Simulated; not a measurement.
**BH₇OSi: a spread of methods and bases**

How do the results and run time of BH₇OSi respond when the settings are drawn wide?

Program: an electronic-structure code, Gaussian basis. Level of theory: the settings change from run to run. These are calculated values, not measurements.

## (1) The molecule

The geometry comes from an earlier relaxation with PBE0-D4 in a triple-zeta def2 set; it is a stationary point, not always the lowest conformer.

SMILES `[BH3-][OH+][SiH3]`, 10 atoms, charge 0, spin multiplicity 1.

Atoms are counted from 1 here; the program's logs count them from 0.

Bond lengths: B1–O2 1.654 Å, B1–H4 1.208 Å, B1–H5 1.203 Å, B1–H6 1.218 Å, O2–Si3 1.699 Å, O2–H7 0.960 Å, Si3–H8 1.476 Å, Si3–H9 1.473 Å, Si3–H10 1.486 Å. Angles: O2–B1–H4 104.8°, O2–B1–H5 105.5°, O2–B1–H6 100.1°, H4–B1–H5 116.3°, H4–B1–H6 113.5°, H5–B1–H6 114.3°, B1–O2–Si3 110.3°, B1–O2–H7 114.0°, Si3–O2–H7 119.7°, O2–Si3–H8 110.6°, O2–Si3–H9 106.9°, O2–Si3–H10 104.0°, H8–Si3–H9 113.4°, H8–Si3–H10 110.3°, H9–Si3–H10 111.2°.

Geometry (Å):

```xyz
10
charge 0, multiplicity 1
B    -1.0521    0.6370   -0.7030
O     0.5583    0.3144   -0.5087
Si    0.8101   -0.6034    0.8989
H    -1.4399   -0.1894   -1.4935
H    -1.1102    1.7840   -1.0601
H    -1.4472    0.4449    0.4329
H     1.0085    0.0726   -1.3218
H    -0.0766   -1.7835    0.9144
H     0.6014    0.3008    2.0422
H     2.2308   -1.0285    0.8016
```

## (2) PBEsol/def2-mTZVP

Set apart from the defaults: charge -1, multiplicity 2, atoms shaken by 0.15 Å, D3(BJ) with three-body dispersion.

The input, in.yaml:

```yaml
crystal:
  periodic: [false, false, false]
  atoms:
    - {symbol: B, position_ang: [-1.117728, 0.715651, -0.542788]}
    - {symbol: O, position_ang: [0.630056, 0.290553, -0.585551]}
    - {symbol: Si, position_ang: [0.742282, -0.545520, 0.819396]}
    - {symbol: H, position_ang: [-1.237358, -0.486352, -1.462751]}
    - {symbol: H, position_ang: [-0.718556, 1.901757, -1.201781]}
    - {symbol: H, position_ang: [-1.595845, 0.261040, 0.444690]}
    - {symbol: H, position_ang: [1.016159, 0.232227, -1.194212]}
    - {symbol: H, position_ang: [0.003155, -1.962751, 0.900701]}
    - {symbol: H, position_ang: [0.604620, 0.398242, 1.772923]}
    - {symbol: H, position_ang: [2.201253, -0.907364, 0.413593]}
basis:
  gaussian: {orbitals: def2-mTZVP}
total_charge: -1
magnetization: {spin_polarized: true, initial_magnetization: 1}
hamiltonian: {xc: {name: PBEsol}, dispersion: d3bjatm}
output: {forces: true}
```

Command:

```sh
$ dft run in.yaml --threads 4 --pin off --events-out ev --progress --plain --max-ram 10444MiB
```

Standard output:

```text
Functional definition: PBEsol
  name "PBEsol"
  cite "Perdew et al., Phys. Rev. Lett. 100, 136406 (2008) doi:10.1103/PhysRevLett.100.136406"
  cite "Perdew, Burke & Ernzerhof, Phys. Rev. Lett. 77, 3865 (1996) doi:10.1103/PhysRevLett.77.3865"
  parent pbesol
  exchange = pbesol_x
  correlation = pbesol_c
848 factors; their error is unknown
mean field evaluation 1: about -10672.7740 eV, gradient 2.4e1 eV
mean field evaluation 2: about -10667.4809 eV, gradient 4.1e1 eV
mean field evaluation 4: about -10675.9493 eV, gradient 3.2e0 eV
mean field evaluation 8: about -10675.9966 eV, gradient 1.8e-1 eV
mean field evaluation 16: about -10675.9774 eV, gradient 3.7e-4 eV
mean field -10675.97744895 eV, -392.3349348115 hartree, gradient 4.5e-5 eV, S^2 0.752295; 0 other end points of the search recorded, 0 dependent functions left out
the calculation of the forces begins
reference -10675.97749890 eV, -392.3349366472 hartree; 18, 17 occupied and 68, 69 virtual orbitals, 848 factors
Total energy: -10676.04629613 eV, -392.3374648985 hartree
Atom 0 at    -1.117728     0.715651    -0.542788 Å, force     1.422224    -0.841624    -4.708776 eV/Å
Atom 1 at     0.630056     0.290553    -0.585551 Å, force   -17.405703     4.371958    26.171998 eV/Å
Atom 2 at     0.742282    -0.545520     0.819396 Å, force     1.623579    -5.101031    -0.894592 eV/Å
Atom 3 at    -1.237358    -0.486352    -1.462751 Å, force    -0.540844     2.082334     1.029215 eV/Å
Atom 4 at    -0.718556     1.901757    -1.201781 Å, force    -1.563774    -1.493977     1.433578 eV/Å
Atom 5 at    -1.595845     0.261040     0.444690 Å, force    -0.095032     0.620047     0.800689 eV/Å
Atom 6 at     1.016159     0.232227    -1.194212 Å, force    16.744444    -2.898223   -27.079409 eV/Å
Atom 7 at     0.003155    -1.962751     0.900701 Å, force     0.324439     1.318278     0.153039 eV/Å
Atom 8 at     0.604620     0.398242     1.772923 Å, force    -0.588174     2.170599     2.591801 eV/Å
Atom 9 at     2.201253    -0.907364     0.413593 Å, force     0.078839    -0.228362     0.502456 eV/Å
Dipole moment:     0.530778     0.022198     0.125341 e Å
```

Wall time 1.2 s (4 threads of Arm Neoverse V1, shared host).

Largest force 31.970 eV/Å, ⟨S²⟩ 0.752.

## (3) CCSD/aug-cc-pVDZ

This run has atoms shaken by 0.03 Å, correlated electrons set to outside_noble_gas.

The input, in.yaml:

```yaml
crystal:
  periodic: [false, false, false]
  atoms:
    - {symbol: B, position_ang: [-1.064891, 0.641810, -0.771677]}
    - {symbol: O, position_ang: [0.594601, 0.294571, -0.599388]}
    - {symbol: Si, position_ang: [0.806162, -0.621685, 0.879987]}
    - {symbol: H, position_ang: [-1.470752, -0.173248, -1.496831]}
    - {symbol: H, position_ang: [-1.048592, 1.781510, -1.068181]}
    - {symbol: H, position_ang: [-1.439983, 0.458627, 0.471672]}
    - {symbol: H, position_ang: [1.000425, 0.074614, -1.357702]}
    - {symbol: H, position_ang: [-0.102798, -1.809197, 0.944658]}
    - {symbol: H, position_ang: [0.612793, 0.314356, 2.036413]}
    - {symbol: H, position_ang: [2.250627, -1.058276, 0.827435]}
basis:
  gaussian: {orbitals: aug-cc-pVDZ}
hamiltonian: {xc: {name: HF}}
correlation: {method: ccsd, electrons: outside_noble_gas}
```

Same command.

Standard output:

```text
Functional definition: HF
  name "HF"
  cite "Fock, Z. Phys. 61, 126 (1930) doi:10.1007/BF01340294"
  parent pbe
  exchange = exact_x
  correlation = 0
1310 factors; integrals over basis functions are off by at most 6.2e-4 eV
mean field evaluation 1: about -10679.2510 eV, gradient 3.2e1 eV
mean field evaluation 2: about -10679.2488 eV, gradient 3.2e1 eV
mean field evaluation 4: about -10681.8660 eV, gradient 3.6e0 eV
mean field evaluation 8: about -10681.9055 eV, gradient 4.9e-5 eV
mean field evaluation 16: about -10681.9079 eV, gradient 1.0e-1 eV
mean field -10681.90554927 eV, -392.5527884801 hartree, gradient 1.7e-6 eV, S^2 0.000000; 0 other end points of the search recorded, 0 dependent functions left out
7 core orbitals not correlated: weight in the atoms' cores, before any rotation towards them, 1.000 or more for the frozen orbitals, at most 0.000 for the correlated occupied ones
reference -10681.90554927 eV, -392.5527884801 hartree; 10, 10 occupied and 119, 119 virtual orbitals, 1310 factors
second order -11.64902099 eV of doubles, -0.00000000 eV of singles
cycle   1  -12.52821489 eV  change   -8.8e-1 eV  update   8.6e-2
cycle   2  -12.93679457 eV  change   -4.1e-1 eV  update   2.5e-2
cycle   3  -13.01347747 eV  change   -7.7e-2 eV  update   1.1e-2
cycle   4  -13.00903189 eV  change    4.4e-3 eV  update   2.4e-3
cycle   5  -13.00872773 eV  change    3.0e-4 eV  update   8.2e-4
cycle   6  -13.00885440 eV  change   -1.3e-4 eV  update   2.4e-4
cycle   7  -13.00875340 eV  change    1.0e-4 eV  update   8.6e-5
cycle   8  -13.00873895 eV  change    1.4e-5 eV  update   3.0e-5
cycle   9  -13.00874868 eV  change   -9.7e-6 eV  update   1.2e-5
Total energy: -10694.91429795 eV, -393.0308511764 hartree
```

Wall time 3.8 s (4 threads of Arm Neoverse V1, shared host); peak memory 0.88 GiB.

T1 0.011.

## (4) r2SCAN0/pcseg-2

Set apart from the defaults: finite nuclei.

The input, in.yaml:

```yaml
crystal:
  periodic: [false, false, false]
  atoms:
    - {symbol: B, position_ang: [-1.052076, 0.637004, -0.702980]}
    - {symbol: O, position_ang: [0.558349, 0.314431, -0.508694]}
    - {symbol: Si, position_ang: [0.810141, -0.603398, 0.898896]}
    - {symbol: H, position_ang: [-1.439894, -0.189409, -1.493539]}
    - {symbol: H, position_ang: [-1.110208, 1.783958, -1.060067]}
    - {symbol: H, position_ang: [-1.447197, 0.444886, 0.432858]}
    - {symbol: H, position_ang: [1.008469, 0.072564, -1.321834]}
    - {symbol: H, position_ang: [-0.076575, -1.783492, 0.914423]}
    - {symbol: H, position_ang: [0.601358, 0.300844, 2.042154]}
    - {symbol: H, position_ang: [2.230834, -1.028487, 0.801584]}
basis:
  gaussian: {orbitals: pcseg-2, nuclear_model: gaussian}
hamiltonian: {xc: {name: r2SCAN0}}
```

Launched as before.

Standard output:

```text
Functional definition: r2SCAN0
  name "r2SCAN0"
  cite "Bursch, Neugebauer, Ehlert & Grimme, J. Chem. Phys. 156, 134105 (2022) doi:10.1063/5.0086040"
  cite "Furness, Kaplan, Ning, Perdew & Sun, J. Phys. Chem. Lett. 11, 8208 (2020) doi:10.1021/acs.jpclett.0c02405"
  cite "Furness, Kaplan, Ning, Perdew & Sun, J. Phys. Chem. Lett. 11, 9248 (2020) doi:10.1021/acs.jpclett.0c03077"
  parent r2scan
  parameter a = 0.25
  parameter k0 = 0.174
  parameter k1 = 0.065
  parameter a1 = 4.9479
  exchange = (1 - a)*r2scan_x(k0 = k0, k1 = k1, a1 = a1) + a*exact_x
  correlation = r2scan_c
991 factors; their error is unknown
mean field evaluation 1: about -10710.1602 eV, gradient 4.4e1 eV
mean field evaluation 2: about -10708.4367 eV, gradient 5.5e1 eV
mean field evaluation 4: about -10713.9536 eV, gradient 1.6e0 eV
mean field evaluation 8: about -10713.9617 eV, gradient 3.2e-2 eV
mean field evaluation 16: about -10713.9789 eV, gradient 4.5e-5 eV
mean field -10713.97885821 eV, -393.7314608434 hartree, gradient 4.5e-5 eV, S^2 0.000000; 0 other end points of the search recorded, 0 dependent functions left out
reference -10713.97887292 eV, -393.7314613840 hartree; 17, 17 occupied and 175, 175 virtual orbitals, 991 factors
Total energy: -10713.97887292 eV, -393.7314613840 hartree
```

Run time: 2.4 s. Hardware: 4 threads of Arm Neoverse V1, shared host; peak memory 0.4 GiB.

## (5) B97M-V/STO-3G

Set apart from the defaults: multiplicity 3, restricted open-shell orbitals, finite nuclei, the search for lower states set to off.

Edit in.yaml of step 4 so:

```diff
@@ -14,3 +14,5 @@
 basis:
-  gaussian: {orbitals: pcseg-2, nuclear_model: gaussian}
-hamiltonian: {xc: {name: r2SCAN0}}
+  gaussian: {orbitals: STO-3G, nuclear_model: gaussian}
+magnetization: {spin_polarized: false, initial_magnetization: 2}
+hamiltonian: {xc: {name: B97M-V}}
+scf: {lower_state_search: off}
```

Launched as before.

Standard output:

```text
Functional definition: B97M-V
  name "B97M-V"
  cite "Mardirossian & Head-Gordon, J. Chem. Phys. 142, 074111 (2015) doi:10.1063/1.4907719"
  cite "Becke, J. Chem. Phys. 107, 8554 (1997) doi:10.1063/1.475007"
  cite "Vydrov & Van Voorhis, J. Chem. Phys. 133, 244103 (2010) doi:10.1063/1.3521275"
  # Of w^i u^j: cxij and so on, Table III.
  parameter cx00 = 1.000
  parameter cx01 = 1.308
  parameter cx02 = 1.901
  parameter cx10 = 0.416
  parameter cx11 = 3.070
  parameter css00 = 1.000
  parameter css02 = -1.855
  parameter css10 = -5.668
  parameter css32 = -20.497
  parameter css42 = -20.364
  parameter cos00 = 1.000
  parameter cos01 = 1.573
  parameter cos03 = -6.298
  parameter cos10 = 2.535
  parameter cos32 = -6.427
  parameter b = 6.0
  parameter c = 0.01
  gx(w, u) = cx00 + cx01*u + cx02*u^2 + (cx10 + cx11*u)*w
  gss(w, u) = css00 + css02*u^2 + css10*w + (css32*w^3 + css42*w^4)*u^2
  gos(w, u) = cos00 + cos01*u + cos03*u^3 + cos10*w + cos32*w^3*u^2
  exchange = spin_sum(e_x_unif_s*gx(b97_w, b97_u_x))
  correlation = spin_sum(e_c_pw_mod_same_spin*gss(b97_w, b97_u_same))
      + integral(e_c_pw_mod_opposite_spin*gos(b97_w_opposite, b97_u_opposite)) + vv10(b, c)
these checks for a lower state are left out or cut short: stability, starts, cluster_reference, orbital_swaps, neighbouring_geometries, increment
334 factors; integrals over basis functions are off by at most 4.4e-5 eV
mean field evaluation 1: about -10574.4897 eV, gradient 2.2e1 eV
mean field evaluation 2: about -10574.4230 eV, gradient 2.2e1 eV
mean field evaluation 4: about -10576.7851 eV, gradient 9.8e0 eV
mean field evaluation 8: about -10577.6614 eV, gradient 2.2e0 eV
mean field evaluation 16: about -10577.7095 eV, gradient 8.2e-1 eV
mean field -10577.71971943 eV, -388.7240298532 hartree, gradient 1.7e-6 eV, S^2 2.000000; 0 other end points of the search recorded, 0 dependent functions left out
reference -10577.71975412 eV, -388.7240311280 hartree; 18, 16 occupied and 8, 10 virtual orbitals, 334 factors
Total energy: -10577.71975412 eV, -388.7240311280 hartree
Checks for a lower state left out: stability, starts, cluster_reference, orbital_swaps, neighbouring_geometries, increment
```

Run time: 1.9 s. Hardware: 4 threads of Arm Neoverse V1, shared host.

## (6) wB97X-V/pcseg-2

This run has charge +1, multiplicity 2, density fitting with cc-pVTZ-jkfit, finite nuclei, the search for lower states set to light.

Edit in.yaml of step 5 so:

```diff
@@ -14,5 +14,7 @@
 basis:
-  gaussian: {orbitals: STO-3G, nuclear_model: gaussian}
-magnetization: {spin_polarized: false, initial_magnetization: 2}
-hamiltonian: {xc: {name: B97M-V}}
-scf: {lower_state_search: off}
+  gaussian: {orbitals: pcseg-2, fitting: {mean_field: cc-pVTZ-jkfit}, nuclear_model: gaussian}
+total_charge: 1
+magnetization: {spin_polarized: true, initial_magnetization: 1}
+hamiltonian: {xc: {name: wB97X-V}}
+scf: {lower_state_search: light}
+output: {forces: true}
```

Same command.

Standard output:

```text
Functional definition: wB97X-V
  name "wB97X-V"
  cite "Mardirossian & Head-Gordon, Phys. Chem. Chem. Phys. 16, 9904 (2014) doi:10.1039/C3CP54374A"
  cite "Becke, J. Chem. Phys. 107, 8554 (1997) doi:10.1063/1.475007"
  cite "Vydrov & Van Voorhis, J. Chem. Phys. 133, 244103 (2010) doi:10.1063/1.3521275"
  parameter omega = 0.3/bohr
  parameter cx = 0.167
  parameter cx1 = 0.603
  parameter cx2 = 1.194
  parameter css0 = 0.556
  parameter css1 = -0.257
  parameter cos0 = 1.219
  parameter cos1 = -1.850
  parameter b = 6.0
  parameter c = 0.01
  exchange = spin_sum(e_x_unif_sr(omega)*poly(b97_u_x, 1 - cx, cx1, cx2)) + cx*exact_x_sr(omega) + exact_x_lr(omega)
  correlation = spin_sum(e_c_pw_same_spin*poly(b97_u_same, css0, css1))
      + integral(e_c_pw_opposite_spin*poly(b97_u_opposite, cos0, cos1)) + vv10(b, c)
489 factors; integrals over basis functions are off by at most 8.2e-1 eV
489 factors; integrals over basis functions are off by at most 3.9e-6 eV
mean field evaluation 1: about -10693.7537 eV, gradient 5.0e1 eV
mean field evaluation 2: about -10683.3324 eV, gradient 7.2e1 eV
mean field evaluation 4: about -10703.5103 eV, gradient 2.7e0 eV
mean field evaluation 8: about -10703.8005 eV, gradient 3.5e-1 eV
mean field evaluation 16: about -10703.9084 eV, gradient 2.3e-3 eV
mean field -10703.90837875 eV, -393.3613775495 hartree, gradient 8.5e-6 eV, S^2 0.756437; 2 other end points of the search recorded, 0 dependent functions left out
the calculation of the forces begins
reference -10703.90837630 eV, -393.3613774593 hartree; 17, 16 occupied and 175, 176 virtual orbitals, 489 factors
Total energy: -10703.90837630 eV, -393.3613774593 hartree
Atom 0 at    -1.052076     0.637004    -0.702980 Å, force     2.620809    -3.413812     3.499022 eV/Å
Atom 1 at     0.558349     0.314431    -0.508694 Å, force    -2.882279     1.030446    -1.472694 eV/Å
Atom 2 at     0.810141    -0.603398     0.898896 Å, force     1.282463    -1.427037     2.265075 eV/Å
Atom 3 at    -1.439894    -0.189409    -1.493539 Å, force    -0.233702     0.614666    -1.780310 eV/Å
Atom 4 at    -1.110208     1.783958    -1.060067 Å, force    -0.681776     1.631413    -1.221667 eV/Å
Atom 5 at    -1.447197     0.444886     0.432858 Å, force    -0.003036     1.032326    -0.246429 eV/Å
Atom 6 at     1.008469     0.072564    -1.321834 Å, force     0.402252     0.026830    -0.398211 eV/Å
Atom 7 at    -0.076575    -1.783492     0.914423 Å, force    -0.108544     0.227065    -0.239483 eV/Å
Atom 8 at     0.601358     0.300844     2.042154 Å, force    -0.159237     0.132613    -0.233507 eV/Å
Atom 9 at     2.230834    -1.028487     0.801584 Å, force    -0.236950     0.145490    -0.171797 eV/Å
Dipole moment:    -0.246046     0.257380    -0.654137 e Å
```

It took 11 s on 4 threads of Arm Neoverse V1, shared host; peak memory 0.59 GiB.

Largest force 5.547 eV/Å, ⟨S²⟩ 0.756.

## (7) rPW86-PBE/ANO-RCC-VTZP

Edit in.yaml of step 6 so:

```diff
@@ -14,7 +14,3 @@
 basis:
-  gaussian: {orbitals: pcseg-2, fitting: {mean_field: cc-pVTZ-jkfit}, nuclear_model: gaussian}
-total_charge: 1
-magnetization: {spin_polarized: true, initial_magnetization: 1}
-hamiltonian: {xc: {name: wB97X-V}}
-scf: {lower_state_search: light}
-output: {forces: true}
+  gaussian: {orbitals: ANO-RCC-VTZP}
+hamiltonian: {xc: {name: rPW86-PBE}}
```

The command is unchanged.

Standard output:

```text
Functional definition: rPW86-PBE
  name "rPW86-PBE"
  cite "Murray, Lee & Langreth, J. Chem. Theory Comput. 5, 2754 (2009) doi:10.1021/ct900365q"
  cite "Perdew, Burke & Ernzerhof, Phys. Rev. Lett. 77, 3865 (1996) doi:10.1103/PhysRevLett.77.3865"
  parent pbe
  exchange = rpw86_x
  correlation = pbe_c
1250 factors; their error is unknown
mean field evaluation 1: about -10742.1991 eV, gradient 5.9e1 eV
mean field evaluation 2: about -10721.9020 eV, gradient 1.2e2 eV
mean field evaluation 4: about -10749.3246 eV, gradient 6.9e0 eV
mean field evaluation 8: about -10749.4518 eV, gradient 4.1e-2 eV
mean field evaluation 16: about -10749.4223 eV, gradient 2.2e-5 eV
mean field -10749.42231764 eV, -395.0339839532 hartree, gradient 2.3e-5 eV, S^2 0.000000; 0 other end points of the search recorded, 0 dependent functions left out
reference -10749.42244879 eV, -395.0339887729 hartree; 17, 17 occupied and 175, 175 virtual orbitals, 1250 factors
Total energy: -10749.42244879 eV, -395.0339887729 hartree
Relativity: scalar
```

Wall time 6.5 s (4 threads of Arm Neoverse V1, shared host); peak memory 0.31 GiB.

## (8) B97/aug-cc-pVTZ

Edit in.yaml of step 7 so:

```diff
@@ -14,3 +14,4 @@
 basis:
-  gaussian: {orbitals: ANO-RCC-VTZP}
-hamiltonian: {xc: {name: rPW86-PBE}}
+  gaussian: {orbitals: aug-cc-pVTZ}
+hamiltonian: {xc: {name: B97}}
+output: {forces: true}
```

The command is unchanged.

Standard output:

```text
Functional definition: B97
  name "B97"
  cite "Becke, J. Chem. Phys. 107, 8554 (1997) doi:10.1063/1.475007"
  parameter cx = 0.1943
  parameter cx0 = 0.8094
  parameter cx1 = 0.5073
  parameter cx2 = 0.7481
  parameter css0 = 0.1737
  parameter css1 = 2.3487
  parameter css2 = -2.4868
  parameter cos0 = 0.9454
  parameter cos1 = 0.7471
  parameter cos2 = -4.5961
  exchange = spin_sum(e_x_unif_s*poly(b97_u_x, cx0, cx1, cx2)) + cx*exact_x
  correlation = spin_sum(e_c_pw_same_spin*poly(b97_u_same, css0, css1, css2))
      + integral(e_c_pw_opposite_spin*poly(b97_u_opposite, cos0, cos1, cos2))
1248 factors; their error is unknown
mean field evaluation 1: about -10709.4350 eV, gradient 5.1e1 eV
mean field evaluation 2: about -10703.6433 eV, gradient 7.7e1 eV
mean field evaluation 4: about -10714.6815 eV, gradient 2.9e0 eV
mean field evaluation 8: about -10714.7260 eV, gradient 4.4e-2 eV
mean field -10714.72596156 eV, -393.7589163852 hartree, gradient 2.0e-5 eV, S^2 0.000000; 0 other end points of the search recorded, 0 dependent functions left out
the calculation of the forces begins
reference -10714.72600359 eV, -393.7589179297 hartree; 17, 17 occupied and 286, 286 virtual orbitals, 1248 factors
Total energy: -10714.72600359 eV, -393.7589179297 hartree
Atom 0 at    -1.052076     0.637004    -0.702980 Å, force    -0.209903     0.072289    -0.044936 eV/Å
Atom 1 at     0.558349     0.314431    -0.508694 Å, force     0.071358     0.154368    -0.283704 eV/Å
Atom 2 at     0.810141    -0.603398     0.898896 Å, force     0.121205    -0.220151     0.325661 eV/Å
Atom 3 at    -1.439894    -0.189409    -1.493539 Å, force     0.003173     0.027096     0.013197 eV/Å
Atom 4 at    -1.110208     1.783958    -1.060067 Å, force    -0.009151    -0.027227     0.001672 eV/Å
Atom 5 at    -1.447197     0.444886     0.432858 Å, force    -0.008946     0.018486    -0.052761 eV/Å
Atom 6 at     1.008469     0.072564    -1.321834 Å, force     0.006255     0.007096    -0.005002 eV/Å
Atom 7 at    -0.076575    -1.783492     0.914423 Å, force    -0.006045    -0.025097     0.011297 eV/Å
Atom 8 at     0.601358     0.300844     2.042154 Å, force     0.003795     0.007372     0.025477 eV/Å
Atom 9 at     2.230834    -1.028487     0.801584 Å, force     0.028257    -0.014234     0.009097 eV/Å
Dipole moment:     0.733265    -0.351924     0.085922 e Å
```

Wall time 8.5 s (4 threads of Arm Neoverse V1, shared host); peak memory 0.95 GiB.

Largest force 0.411 eV/Å, dipole 3.93 D.

(Part 1 of 2 ends here.)
